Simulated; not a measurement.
# CHAlP (quartet): one geometry, many settings

What do other methods and options give for CHAlP (quartet) at this geometry, and how long do they take?

Method: the settings change from run to run; program: unnamed code, Gaussian basis.

26 further runs of the same task are left out: 13 that didn't finish, 13 set aside as unsound or not needed.

**1. The geometry**

The geometry is a PBE0/def2-TZVP stationary point (not a proven minimum).

4 atoms, charge 0, spin multiplicity 4.

Atoms are counted from 1 here; the program's logs count them from 0.

Bond lengths: C1–Al2 1.897 Å, Al2–P3 2.151 Å, P3–H4 1.441 Å. Angles: C1–Al2–P3 179.8°, Al2–P3–H4 79.7°.

**2. BCCD on UHF/def2-SVP**

Input file in.yaml:

```yaml
crystal:
  periodic: [false, false, false]
  atoms:
    - {symbol: C, position_ang: [0.000000, 0.039970, 2.541179]}
    - {symbol: Al, position_ang: [0.000000, -0.007874, 0.644798]}
    - {symbol: P, position_ang: [0.000000, -0.053217, -1.505512]}
    - {symbol: H, position_ang: [0.000000, 1.369829, -1.277445]}
basis:
  gaussian: {orbitals: def2-SVP}
magnetization: {spin_polarized: true, initial_magnetization: 3}
correlation: {method: bccd, electrons: outside_noble_gas}
scf: {lower_state_search: off}
output: {forces: true}
```

The run is started by

```bash
dft run in.yaml --threads 1 --pin off --events-out ev --progress --plain --max-ram 2393MiB
```

Standard output:

```text
Functional definition: HF
  name "HF"
  cite "Fock, Z. Phys. 61, 126 (1930) doi:10.1007/BF01340294"
  parent pbe
  exchange = exact_x
  correlation = 0
these checks for a lower state are left out or cut short: starts, cluster_reference, orbital_swaps, neighbouring_geometries, increment
513 factors; integrals over basis functions are off by at most 1.3e-3 eV
mean field evaluation 1: about -16888.6220 eV, gradient 9.8e0 eV
mean field evaluation 2: about -16888.6278 eV, gradient 9.8e0 eV
mean field evaluation 4: about -16890.5614 eV, gradient 2.9e0 eV
mean field evaluation 8: about -16890.8883 eV, gradient 1.8e-1 eV
mean field evaluation 16: about -16890.8900 eV, gradient 2.0e-6 eV
mean field -16890.89000998 eV, -620.7287588102 hartree, gradient 2.0e-6 eV, S^2 3.810169; 0 other end points of the search recorded, 0 dependent functions left out
11 core orbitals not correlated: weight in the atoms' cores, before any rotation towards them, 1.000 or more for the frozen orbitals, at most 0.000 for the correlated occupied ones
reference -16890.89000998 eV, -620.7287588102 hartree; 8, 5 occupied and 36, 39 virtual orbitals, 513 factors
second order -6.00176884 eV of doubles, -0.00000000 eV of singles
cycle   1  -6.68845794 eV  change   -6.9e-1 eV  update   9.2e-2
cycle   2  -6.95023347 eV  change   -2.6e-1 eV  update   3.9e-2
cycle   3  -7.03413515 eV  change   -8.4e-2 eV  update   2.8e-2
cycle   4  -7.02972304 eV  change    4.4e-3 eV  update   1.3e-2
cycle   5  -7.02340061 eV  change    6.3e-3 eV  update   6.6e-3
cycle   6  -7.02318494 eV  change    2.2e-4 eV  update   2.8e-3
cycle   7  -7.02362019 eV  change   -4.4e-4 eV  update   1.3e-3
cycle   8  -7.02399532 eV  change   -3.8e-4 eV  update   7.0e-4
cycle   9  -7.02391610 eV  change    7.9e-5 eV  update   4.1e-4
cycle  10  -7.02382604 eV  change    9.0e-5 eV  update   2.0e-4
cycle  11  -7.02388944 eV  change   -6.3e-5 eV  update   1.2e-4
cycle  12  -7.02386771 eV  change    2.2e-5 eV  update   7.4e-5
cycle  13  -7.02390817 eV  change   -4.0e-5 eV  update   4.0e-5
cycle  14  -7.02390324 eV  change    4.9e-6 eV  update   2.6e-5
cycle  15  -7.02389283 eV  change    1.0e-5 eV  update   1.3e-5
cycle  16  -7.02389255 eV  change    2.9e-7 eV  update   5.6e-6
cycle  17  -7.02389105 eV  change    1.5e-6 eV  update   2.7e-6
cycle  18  -7.02389186 eV  change   -8.1e-7 eV  update   1.4e-6
cycle  19  -7.02389197 eV  change   -1.1e-7 eV  update   7.5e-7
cycle  20  -7.02389197 eV  change   4.0e-10 eV  update   3.8e-7
cycle  21  -7.02389192 eV  change    4.3e-8 eV  update   2.0e-7
the calculation of the forces begins
Total energy: -16897.91390190 eV, -620.9868820775 hartree
Atom 0 at     0.000000     0.039970     2.541179 Å, force     0.000000     0.007372     0.143250 eV/Å
Atom 1 at     0.000000    -0.007874     0.644798 Å, force    -0.000000    -0.008901    -0.118877 eV/Å
Atom 2 at     0.000000    -0.053217    -1.505512 Å, force    -0.000000    -0.014456    -0.028855 eV/Å
Atom 3 at     0.000000     1.369829    -1.277445 Å, force     0.000000     0.015986     0.004482 eV/Å
Dipole moment:     0.000000     0.065727     0.356689 e Å
Checks for a lower state left out: starts, cluster_reference, orbital_swaps, neighbouring_geometries, increment
```

It took 7 s on 1 thread of Arm Neoverse V1, shared host.

From the report: ⟨S²⟩ of the determinant 3.810 (pure quartet: 3.75); correlation -7.0239 eV; largest double amplitude 0.08.

**3. BCCD(T)/6-31G***

in.yaml: that of step 2 with these lines changed.

```diff
@@ -8,6 +8,5 @@
 basis:
-  gaussian: {orbitals: def2-SVP}
+  gaussian: {orbitals: "6-31G*"}
 magnetization: {spin_polarized: true, initial_magnetization: 3}
-correlation: {method: bccd, electrons: outside_noble_gas}
-scf: {lower_state_search: off}
-output: {forces: true}
+hamiltonian: {xc: {name: r2SCAN}}
+correlation: {method: bccd_t, electrons: valence, diis_vectors: 2}
```

The command is unchanged.

Standard output:

```text
Functional definition: r2SCAN
  name "r2SCAN"
  cite "Furness, Kaplan, Ning, Perdew & Sun, J. Phys. Chem. Lett. 11, 8208 (2020) doi:10.1021/acs.jpclett.0c02405"
  cite "Furness, Kaplan, Ning, Perdew & Sun, J. Phys. Chem. Lett. 11, 9248 (2020) doi:10.1021/acs.jpclett.0c03077"
  parent r2scan
  parameter k0 = 0.174
  parameter k1 = 0.065
  parameter a1 = 4.9479
  exchange = r2scan_x(k0 = k0, k1 = k1, a1 = a1)
  correlation = r2scan_c
504 factors; integrals over basis functions are off by at most 1.0e-3 eV
mean field evaluation 1: about -16924.5268 eV, gradient 2.4e1 eV
mean field evaluation 2: about -16924.5228 eV, gradient 2.4e1 eV
mean field evaluation 4: about -16927.4788 eV, gradient 1.3e1 eV
mean field evaluation 8: about -16929.8200 eV, gradient 3.6e0 eV
mean field evaluation 16: about -16929.9559 eV, gradient 1.4e-2 eV
mean field evaluation 32: about -16929.0628 eV, gradient 1.2e-2 eV
mean field evaluation 64: about -16926.8887 eV, gradient 1.1e1 eV
mean field evaluation 96: about -16929.6945 eV, gradient 9.7e-1 eV
mean field evaluation 128: about -16925.1204 eV, gradient 1.2e1 eV
mean field -16929.95594780 eV, -622.1644055454 hartree, gradient 3.0e-6 eV, S^2 3.782058; 9 other end points of the search recorded, 0 dependent functions left out
11 core orbitals not correlated: weight in the atoms' cores, before any rotation towards them, 1.000 or more for the frozen orbitals, at most 0.000 for the correlated occupied ones
reference -16895.21029658 eV, -620.8875264146 hartree; 8, 5 occupied and 36, 39 virtual orbitals, 504 factors
second order -6.35507081 eV of doubles, -0.35147451 eV of singles
cycle   1  -6.92891237 eV  change   -2.2e-1 eV  update   1.2e-1
cycle   2  -7.15910013 eV  change   -2.3e-1 eV  update   5.9e-2
cycle   3  -7.27127149 eV  change   -1.1e-1 eV  update   2.1e-2
cycle   4  -7.28418925 eV  change   -1.3e-2 eV  update   9.9e-3
cycle   5  -7.29534142 eV  change   -1.1e-2 eV  update   6.3e-3
cycle   6  -7.29360700 eV  change    1.7e-3 eV  update   4.1e-3
cycle   7  -7.29353037 eV  change    7.7e-5 eV  update   2.6e-3
cycle   8  -7.29102433 eV  change    2.5e-3 eV  update   1.5e-3
cycle   9  -7.29041949 eV  change    6.0e-4 eV  update   1.1e-3
cycle  10  -7.28994794 eV  change    4.7e-4 eV  update   6.3e-4
cycle  11  -7.28964208 eV  change    3.1e-4 eV  update   4.5e-4
cycle  12  -7.28952103 eV  change    1.2e-4 eV  update   2.7e-4
cycle  13  -7.28953220 eV  change   -1.1e-5 eV  update   2.0e-4
cycle  14  -7.28949692 eV  change    3.5e-5 eV  update   1.4e-4
cycle  15  -7.28954604 eV  change   -4.9e-5 eV  update   9.4e-5
cycle  16  -7.28952008 eV  change    2.6e-5 eV  update   7.0e-5
cycle  17  -7.28955760 eV  change   -3.8e-5 eV  update   4.5e-5
cycle  18  -7.28955733 eV  change    2.7e-7 eV  update   3.9e-5
cycle  19  -7.28956218 eV  change   -4.9e-6 eV  update   2.8e-5
cycle  20  -7.28955628 eV  change    5.9e-6 eV  update   2.1e-5
cycle  21  -7.28956415 eV  change   -7.9e-6 eV  update   1.2e-5
perturbative correction -0.33084933 eV, -0.0121584885 hartree
Total energy: -16902.83071006 eV, -621.1675714447 hartree
```

Wall time 28 s (1 thread of Arm Neoverse V1, shared host).

From the report: ⟨S²⟩ of the determinant 3.782 (pure quartet: 3.75); correlation -7.6204 eV; largest double amplitude 0.08.

**4. MP2 on ROHF/def2-SVP**

Input file in.yaml:

```yaml
crystal:
  periodic: [false, false, false]
  atoms:
    - {symbol: C, position_ang: [0.000000, 0.039970, 2.541179]}
    - {symbol: Al, position_ang: [0.000000, -0.007874, 0.644798]}
    - {symbol: P, position_ang: [0.000000, -0.053217, -1.505512]}
    - {symbol: H, position_ang: [0.000000, 1.369829, -1.277445]}
basis:
  gaussian: {orbitals: def2-SVP}
magnetization: {spin_polarized: false, initial_magnetization: 3}
correlation: {method: mp2, electrons: outside_noble_gas}
accuracy: high
output: {forces: true}
```

The command is unchanged.

Standard output:

```text
Functional definition: HF
  name "HF"
  cite "Fock, Z. Phys. 61, 126 (1930) doi:10.1007/BF01340294"
  parent pbe
  exchange = exact_x
  correlation = 0
1041 factors; integrals over basis functions are off by at most 4.0e-9 eV
mean field evaluation 1: about -16888.3452 eV, gradient 1.2e1 eV
mean field evaluation 2: about -16888.3517 eV, gradient 1.2e1 eV
mean field evaluation 4: about -16890.5450 eV, gradient 3.6e0 eV
mean field evaluation 8: about -16890.8160 eV, gradient 4.2e-1 eV
mean field evaluation 16: about -16890.8185 eV, gradient 1.4e-8 eV
mean field evaluation 32: about -16889.2830 eV, gradient 1.2e0 eV
mean field -16890.81848496 eV, -620.7261303144 hartree, gradient 1.4e-8 eV, S^2 3.750000; 2 other end points of the search recorded, 0 dependent functions left out
mean field evaluation 64: about -16890.8863 eV, gradient 2.2e-1 eV
mean field evaluation 96: about -16889.4690 eV, gradient 1.4e0 eV
11 core orbitals not correlated: weight in the atoms' cores, before any rotation towards them, 1.000 or more for the frozen orbitals, at most 0.000 for the correlated occupied ones
reference -16890.81848496 eV, -620.7261303144 hartree; 8, 5 occupied and 36, 39 virtual orbitals, 1041 factors
second order -6.04732672 eV of doubles, -0.03198241 eV of singles
the calculation of the forces begins
Total energy: -16896.89779409 eV, -620.9495408043 hartree
Atom 0 at     0.000000     0.039970     2.541179 Å, force    -0.000000    -0.006872     0.242856 eV/Å
Atom 1 at     0.000000    -0.007874     0.644798 Å, force     0.000000     0.062177    -0.369293 eV/Å
Atom 2 at     0.000000    -0.053217    -1.505512 Å, force    -0.000000     0.018518     0.067993 eV/Å
Atom 3 at     0.000000     1.369829    -1.277445 Å, force    -0.000000    -0.073822     0.058444 eV/Å
Dipole moment:     0.000000     0.068928     0.421256 e Å
```

Run time: 5.5 s. Hardware: 1 thread of Arm Neoverse V1, shared host.

**5. All runs side by side**

```csv
level,correlated,functions,energy (eV),time
BCCD on UHF/def2-SVP,outside noble gas,55,-16897.9139,7 s
BCCD(T)/6-31G* (on r2SCAN orbitals),valence,55,-16902.8307,28 s
MP2 on ROHF/def2-SVP,outside noble gas,55,-16896.8978,5.5 s
```

**6. What came out**

| quantity | value |
| --- | --- |
| runs | 3 |
| quickest | MP2 on ROHF/def2-SVP, 5.5 s |
| slowest | BCCD(T)/6-31G* (on r2SCAN orbitals), 28 s |

**Reading.** Total energies in different bases, with other cores or another treatment of relativity can't be set against each other. BCCD(T)/6-31G* (on r2SCAN orbitals) took 5 times as long as MP2 on ROHF/def2-SVP; the jobs differ in more than the method.
